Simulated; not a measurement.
In r²SCAN (plane waves, PAW), MgTe in the zinc blende structure (F-43m) relaxes to a = 6.465 Å. Te has 4 nearest neighbours from 2.80 Å (tetrahedral); Mg has 4 nearest neighbours from 2.80 Å (tetrahedral). Its formation energy from the elements is -1.06 eV/atom, with no fitted shifts.

It is gapped at this level: 3.11 eV (direct). The valence maximum lies at Γ and the conduction minimum at Γ. Electrons at the band edge weigh 0.19 mₑ (isotropic).

The bulk modulus is 374 kbar. The relaxed-ion elastic constants in GPa are C11 = 48.4, C12 = 32.0, C44 = 19.2. The elastic constants imply a Debye temperature near 198 K.

Measured, for comparison: gap (eV) 3.67 [0 K or low temperature; 2 K; as given in arXiv:1206.3780] against 3.11 (no spin–orbit coupling). The calculation is for a static lattice.

Symmetry was held in the r²SCAN relaxation. The references are the lowest solids computed at this level, not always the standard phases. Spin–orbit coupling is left out wherever it is not named.

Potentials: the later of the program's two PAW sets.
